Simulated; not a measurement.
# Heat spreaders: bulk value against film value

A comparison from first-principles data. A high bulk conductivity rests on phonons with long mean free paths, and thin layers cut exactly those.

Si serves as the reference. Boundaries 500 nm apart add a scattering rate |v|/L to each mode. Flux 2 GW/m² across the layer.

Data:

Computed with a plane-wave PAW program. bulk κ: r²SCAN, phonon Boltzmann equation with three-phonon and isotope scattering, 300 K, full solution, mean over directions; bulk κ by relaxation time, film κ, the median mean free path: r²SCAN, phonon Boltzmann equation with three-phonon and isotope scattering, 300 K, relaxation-time approximation.

Definitions used: share kept = film value/bulk value, both by relaxation time; drop = flux × thickness/κ, with the film κ held at its 300 K value (so the large drops of AgCl and KCl are formal figures: AgCl would melt first); relative value = κ_film/κ_film,ref.

| crystal | bulk κ (W/(m·K)) | bulk κ, relaxation time (W/(m·K)) | κ at 500 nm (W/(m·K)) | median mean free path (nm) | measured κ near 300 K (W/(m·K)) | share kept (%) | temperature drop (K) | film κ (relative) |
|---|---|---|---|---|---|---|---|---|
| AgCl (rock salt) | 0.79 | 0.59 | 0.58 | 1.2 | 1 | 98 | 1700 | 6.7e-3 |
| GaSb (zinc blende) | 41 | 40 | 23 | 380 | – | 58 | 43 | 0.27 |
| Si (diamond type), reference | 150 | 150 | 86 | 220 | – | 57 | 12 | 1.00 |
| GaAs (zinc blende) | 48 | 45 | 31 | 150 | – | 69 | 32 | 0.36 |
| KCl (rock salt) | 11 | 7.7 | 7.3 | 16 | 7.10 | 95 | 140 | 0.085 |

Runs started from generated or typed cells of the structure named: GaSb; Si; GaAs. Spin–orbit coupling is left out unless named.

Worked example:

Arithmetic for GaSb:

- share kept: 100 × 23/40 = 58 %
- temperature drop: 2 GW/m² × 500 nm/23 = 43 K
- relative film κ: 23/86 = 0.27

The steps for Si:

share kept: 100 × 86/150 = 57 %; temperature drop: 2 GW/m² × 500 nm/86 = 12 K.

Result:

By relative film κ (highest first): Si (1.00 ± 0.18), GaAs (0.36 ± 0.065), GaSb (0.27 ± 0.048), KCl (0.085 ± 0.015), AgCl (6.7e-3 ± 0.0012). The ± follows from allowances picked for this note (film κ 15 %, 10 % for the model), carried to first order and added in quadrature, each row's own inputs moving alone; ≈ joins neighbours closer than their two ± added in quadrature. 0 of the 4 others clearly beat the reference on this figure.

Bulk κ, computed minus measured: AgCl −21 %, KCl +55 %. The miss passes 2.5 times the allowance (10 % at least for gaps, and where none is set) for KCl; the cause may lie in the method, in the phase or state computed, or in the measured entry.

Caveats:

Four-phonon, defect and interface scattering are left out, and supercells and meshes follow a common rule, not a convergence test for each crystal. Rows are perfect crystals in the structures named, stable or not; films, defects and interfaces will differ. The rows are a sample and no shortlist: familiar crystals first, some related and some not, whatever their agreement with measurement; tables with many equal figures were not kept. As a rule kept out of such tables: 4f compounds, open-shell compounds run without a Hubbard term, cells found unstable in the tests at hand, cells close to a higher symmetry, and runs set to a pressure or over 12 % in volume from the crystal's fullest run. A dash marks a value that is not given here.

A measured value of the kinds listed is shown where the reference table holds a checked lead value of that kind for the structure, not marked there as doubtful, approximate or recalled, whatever its agreement with ours; values from the Materials Project, the COD, web pages and sources after 2024 are not used, and direct gaps only where our runs find the gap direct. Measured values: AgCl κ (lattice; room temperature; 300 K), KCl κ (lattice; room temperature; 300 K), as given in Toher et al. 2017, arXiv:1611.05714. Differences from them hold thermal and zero-point effects unless the basis says static lattice.
